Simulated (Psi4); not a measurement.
# CH2N2 (cyanamide), step by step

We compute a geometry optimisation (singlet CH2N2, r2SCAN/def2-SVP), then the energy (doublet [CH2N2]+, U-r2SCAN/def2-SVP), then a geometry optimisation (doublet [CH2N2]+, U-r2SCAN/def2-SVP) of CH2N2. 

The results are computed with Psi4 1.11.

**The experiment to reproduce.**

NIST CCCBDB quotes, for the gas: dipole moment 4.32 D.

The results are compared with them further down.

**1. The molecule**

The species is CH2N2 (5 atoms), meant as a singlet with charge 0. SMILES: `N#CN`. The coordinates come from a PBE0-D4/def2-TZVP relaxation. The run starts from this shape.

Bond lengths: N1–C2 1.154 Å, C2–N3 1.335 Å, N3–H4 1.009 Å, N3–H5 1.009 Å. Angles: N1–C2–N3 177.4°, C2–N3–H4 115.2°, C2–N3–H5 115.2°, H4–N3–H5 113.6°.

**2. A structure relaxation at r2SCAN/def2-SVP (density fitting) (run 1)**

Contents of ch2n2.py:

```python
import psi4

psi4.set_memory(1600000000)
psi4.set_num_threads(1)
psi4.core.set_output_file('output.dat', False)

molecule = psi4.geometry("""
0 1
N      0.447810    -1.270520     1.345510
C      0.216740    -0.523780     0.496350
N     -0.007960     0.313840    -0.518670
H     -0.900000     0.205110    -0.976640
H      0.243420     1.275350    -0.346570
units angstrom
""")

result, w = psi4.optimize('r2scan/def2-SVP', return_wfn=True)
print(f'total energy {result:.8f} hartree = {result * 27.211386:.5f} eV')
molecule.save_xyz_file('final.xyz', False)
for k, v in sorted(psi4.core.scalar_variables().items()):
    print(f'{k:45s} {v:18.10f}')
```

Run with:

```sh
$ python ch2n2.py
```

output.dat:

```text
[...]
  Running in c1 symmetry.
[...]
  Nuclear repulsion =   59.596520300164052
[...]
  Multiplicity = 1
[...]
  Nalpha       = 11
  Nbeta        = 11
[...]
    Number of basis functions: 52
[...]
   @DF-RKS iter   1:  -148.34806707089746   -1.71696e-01   1.37656e-02 DIIS/ADIIS
[...]
   @DF-RKS iter   8:  -148.58626950415936   -3.69482e-13   2.00280e-09 DIIS
[...]
    Orbital Energies [Eh]
    ---------------------
    Doubly Occupied:
       1A    -14.239131     2A    -14.155755     3A    -10.108654
       4A     -0.922564     5A     -0.832058     6A     -0.570168
       7A     -0.529448     8A     -0.370929     9A     -0.314231
      10A     -0.302512    11A     -0.244970
[...]
  @DF-RKS Final Energy:  -148.58626950415936
   => Energetics <=
    Nuclear Repulsion Energy =             59.1552993282391029
    One-Electron Energy =                -317.3951837396481324
    Two-Electron Energy =                 129.4727404919640890
    DFT Exchange-Correlation Energy =     -19.8191255847144205
    Empirical Dispersion Energy =           0.0000000000000000
    VV10 Nonlocal Energy =                  0.0000000000000000
    Total Energy =                       -148.5862695041593611
[...]
  -Total Gradient:
     Atom            X                  Y                   Z
    ------   -----------------  -----------------  -----------------
       1       -0.000065184971     0.000179354821    -0.000185362758
       2        0.000039965796     0.000208136367    -0.000427840068
       3       -0.000168998122     0.000412626879    -0.000393538965
       4       -0.000026279655     0.000153046292    -0.000210193891
       5       -0.000027292523     0.000151990340    -0.000210700353
[...]
```

On the terminal:

```text
Some dependencies such as QCElemental have not yet finished migration to pydantic v2. If issues are encountered please downgrade pydantic or upgrade QCElemental as appropriate
Optimizer: Optimization complete!
total energy -148.58626950 hartree = -4043.23833 eV
CURRENT ENERGY                                   -148.5862695042
CURRENT REFERENCE ENERGY                         -148.5862695042
DD SOLVATION ENERGY                                 0.0000000000
DFT FUNCTIONAL TOTAL ENERGY                      -148.5862695042
DFT TOTAL ENERGY                                 -148.5862695042
DFT VV10 ENERGY                                     0.0000000000
DFT XC ENERGY                                     -19.8191255847
GRID ELECTRONS ALPHA                               10.9999998769
GRID ELECTRONS BETA                                10.9999998769
GRID ELECTRONS TOTAL                               21.9999997538
NUCLEAR REPULSION ENERGY                           59.1552993282
ONE-ELECTRON ENERGY                              -317.3951837396
OPTIMIZATION ITERATIONS                             3.0000000000
PCM POLARIZATION ENERGY                             0.0000000000
PE ENERGY                                           0.0000000000
SCF ITERATION ENERGY                             -148.5862695042
SCF ITERATIONS                                      8.0000000000
SCF TOTAL ENERGY                                 -148.5862695042
TWO-ELECTRON ENERGY                               129.4727404920
XC GRID RADIAL POINTS                              75.0000000000
XC GRID SPHERICAL POINTS                          302.0000000000
XC GRID TOTAL POINTS                           108118.0000000000
```

Run time: 33 s. Hardware: 1 thread of Intel Xeon Platinum 8259CL at 2.50GHz (Skylake/Cascade Lake), shared host; peak memory 0.62 GiB.

Steps, from the record of the run:

```
step  energy from the first frame kept (eV)  largest force (eV/Å)
   0                                 0.0000                1.7041
   1                                -0.0143                0.1654
   2                                -0.0146                0.0306
```

After the run. Bond lengths: N1–C2 1.168 Å, C2–N3 1.338 Å, N3–H4 1.016 Å, N3–H5 1.016 Å. Angles: N1–C2–N3 177.2°, C2–N3–H4 115.8°, C2–N3–H5 115.8°, H4–N3–H5 113.5°.

**3. The doublet cation: the energy at U-r2SCAN/def2-SVP (density fitting) (run 2)**

Contents of input.dat:

```
memory 1600 MB

molecule system {
  1 2
  N      0.453441    -1.279698     1.350864
  C      0.215143    -0.521251     0.494968
  N     -0.011958     0.319387    -0.520829
  H     -0.905734     0.211633    -0.992756
  H      0.245489     1.289178    -0.358391
  units angstrom
  symmetry c1
}

set globals {
  basis     def2-SVP
  reference uks
}

e_tot, wfn = energy('r2scan', return_wfn=True)
```

Run with:

```sh
$ psi4 -n 1 input.dat output.dat
```

output.dat:

```text
[...]
  Running in c1 symmetry.
[...]
  Nuclear repulsion =   59.155296130601222
[...]
  Multiplicity = 2
[...]
  Nalpha       = 11
  Nbeta        = 10
[...]
    Number of basis functions: 52
[...]
   @DF-UKS iter   1:  -148.10181453192632    4.79612e-02   8.46010e-03 ADIIS/DIIS
[...]
   @DF-UKS iter  12:  -148.20045171693434   -2.55335e-09   4.04675e-07 DIIS
[...]
   @S^2 Observed:                7.702019010E-01
[...]
  @DF-UKS Final Energy:  -148.20045171693434
   => Energetics <=
    Nuclear Repulsion Energy =             59.1552961306012222
    One-Electron Energy =                -310.1172469311196664
    Two-Electron Energy =                 122.2192503696068684
    DFT Exchange-Correlation Energy =     -19.4577512860227486
    Empirical Dispersion Energy =           0.0000000000000000
    VV10 Nonlocal Energy =                  0.0000000000000000
    Total Energy =                       -148.2004517169343387
  UHF NO Occupations:
  HONO-2 :    9  A 1.9990711
  HONO-1 :   10  A 1.9917847
[...]
 Multipole Moments:
 ------------------------------------------------------------------------------------
     Multipole            Electronic (a.u.)      Nuclear  (a.u.)        Total (a.u.)
 ------------------------------------------------------------------------------------
 L = 1.  Multiply by 2.5417464519 to convert [e a0] to [Debye]
 Dipole X            :          0.3293507           -0.9804598           -0.6511091
 Dipole Y            :         -0.7763920            2.2188346            1.4424425
 Dipole Z            :          0.7211039           -1.9896878           -1.2685839
 Magnitude           :                                                    2.0282723
[...]
```

Run time: 19 s. Hardware: 1 thread of Intel Xeon Platinum 8259CL at 2.50GHz (Skylake/Cascade Lake), shared host; peak memory 0.58 GiB.

**4. The doublet cation: a structure relaxation at U-r2SCAN/def2-SVP (density fitting) (run 3)**

Contents of calc.inp:

```
memory 1600 MB

molecule {
  1 2
  N      0.453441    -1.279698     1.350864
  C      0.215143    -0.521251     0.494968
  N     -0.011958     0.319387    -0.520829
  H     -0.905734     0.211633    -0.992756
  H      0.245489     1.289178    -0.358391
  symmetry c1
}

set reference uks

E = optimize('r2scan/def2-SVP')
```

Run with:

```sh
$ psi4 calc.inp calc.out -n 1
```

calc.out:

```text
Psi4 1.11 release

gradient() will perform analytic gradient computation.

   => Loading Basis Set <=

    Name: DEF2-SVP
    Role: ORBITAL
    Keyword: BASIS

         ---------------------------------------------------------
                                   SCF
                              UKS Reference
                        1 Threads,   1525 MiB Core
         ---------------------------------------------------------

  ==> Geometry <==

    Molecular point group: c1
    Full point group: C1

[... 151 lines left out ...]
   @DF-UKS iter   6:  -148.20032564824561   -1.82567e-03   2.66879e-04 ADIIS/DIIS
[... 23 lines left out ...]
   @S   Observed:                5.000000000E-01
[... 250 lines left out ...]
	   Step    Total Energy     Delta E     Max Force     RMS Force      Max Disp      RMS Disp
[... 131 lines left out ...]
    Final Occupation by Irrep:
[... 142 lines left out ...]
	  Convergence Criteria     1.00e-06 *    3.00e-04 *             o    1.20e-03 *             o
[... 64 lines left out ...]
  Cached 100.0% of DFT collocation blocks in 0.368 [GiB].

  Minimum eigenvalue in the overlap matrix is 1.3528788006E-03.
  Reciprocal condition number of the overlap matrix is 2.9332913438E-04.
    Using symmetric orthogonalization.

  ==> Iterations <==

                           Total Energy        Delta E     RMS |[F,P]|

   @DF-UKS iter   0:  -148.21259545086158   -1.48213e+02   6.36303e-06
   @DF-UKS iter   1:  -148.21261675595213   -2.13051e-05   1.09484e-06 DIIS
   @DF-UKS iter   2:  -148.21261674808272    7.86940e-09   2.71515e-06 DIIS
   @DF-UKS iter   3:  -148.21261675737495   -9.29222e-09   4.17033e-07 DIIS

[set-up sections that repeat, and orbital energies of the middle runs, are left out above]
```

It took 7.3 min on 1 thread of Intel Xeon Platinum 8259CL at 2.50GHz (Skylake/Cascade Lake), shared host.

The run was cut off at its time limit.

**5. Results**

```
                                                 quantity                value
          run 1, r2SCAN/def2-SVP: total energy at the end        -148.58627 Eh
                    run 1, r2SCAN/def2-SVP: dipole moment               4.68 D
                      run 1, r2SCAN/def2-SVP: HOMO energy             -6.67 eV
                      run 1, r2SCAN/def2-SVP: LUMO energy              0.20 eV
                    run 1, r2SCAN/def2-SVP: HOMO–LUMO gap              6.87 eV
                      doublet cation, run 2: total energy        -148.20045 Eh
doublet cation, run 2: HOMO energy (highest over α and β)            -16.70 eV
 doublet cation, run 2: LUMO energy (lowest over α and β)            -14.20 eV
                              doublet cation, run 2: ⟨S²⟩                0.770
                                    doublet cation, run 3  no result (timeout)
```

The optimisation (run 1, r2SCAN/def2-SVP) took 3 steps and changed the energy by -0.015 eV. At r2SCAN/def2-SVP: Experiment gives 4.32 D for the dipole moment (NIST CCCBDB), so the computed value is 0.36 D (8 %) too high. 1 of the 3 runs did not end normally.
